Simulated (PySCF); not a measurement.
Computed and published core binding energies of `ClC=C(Cl)Cl`

The experiment to reproduce (core binding energies): C 1s of C2 292.29 eV [1]; C 1s of C3 293.53 eV [1]. Sources and the comparison follow the method.

Species: C2HCl3.
Atom-mapped SMILES: `[Cl:1][CH:2]=[C:3]([Cl:4])[Cl:5]`

Computed, not measured: PySCF 2.14.0, delta-SCF UKS SCAN, pcX-2 on the ionised atom, pcseg-1 elsewhere, spin-free X2C. Binding energies are ΔSCF values: E(core-ionised, relaxed orbitals) − E(ground state) at a fixed geometry, referred to the vacuum level.

| atom | environment | level | this calculation (eV) | reference (eV) | difference (eV) | source |
| --- | --- | --- | --- | --- | --- | --- |
| C2 | vinylic C–Cl carbon | C 1s | 292.35 | 292.29 | +0.06 | [1] |
| C3 | vinylic C–Cl carbon | C 1s | 293.70 | 293.53 | +0.17 | [1] |

[1] measured, gas; Wang, Chong, Molecules 2025, 30, 2887 (The role of exchange energy in modeling core-electron binding energies of strongly polar bonds) Note: vertical.

**Question.** How well does this level of theory reproduce the measurements here?

**Answer.** Over the 2 different measured values (2 distinct lines) the mean signed difference is +0.12 eV, the mean unsigned one 0.12 eV and the largest 0.17 eV. The calculation is vertical and has no vibrational structure, and measured positions depend on the energy calibration.

**Question.** What does the calculation give for the levels without a reference value here?

**Answer.** Cl1 Cl 1s 2829.51 eV; Cl1 Cl 2p3/2 206.90 eV; Cl4 Cl 1s 2829.69 eV; Cl4 Cl 2p3/2 207.08 eV; Cl5 Cl 1s 2829.67 eV; Cl5 Cl 2p3/2 207.05 eV.

Lowest listed C 1s: C2, bonded to Cl, C (double bond) and H. Highest, 1.35 eV above it: C3, bonded to 2 Cl and C (double bond). Summing the Pauling electronegativity differences to the bonded atoms, each weighted by its formal bond order, gives +0.26 for the lowest site and +1.22 for the highest.

The 3 Cl 1s values lie within 0.18 eV of each other; Gaussian lines of 0.5 eV full width would blend them into one maximum.

The 3 Cl 2p3/2 values lie within 0.18 eV of each other.

Spin–orbit coupling isn't in the SCF: each 2p doublet comes from a relaxed spin-free hole plus a matrix of the shell (mean-field spin–orbit coupling and the ground-state 2p splitting), with 2p3/2 averaged over its two sublevels. 2p1/2 minus 2p3/2 (ligand field included): Cl 1.65 eV. Isolated species at its PBE0-D3(BJ)/def2-SVP geometry, gas phase.

The PySCF run behind this (6 atoms in its input) took 24 s of wall time on one thread (processor not recorded).
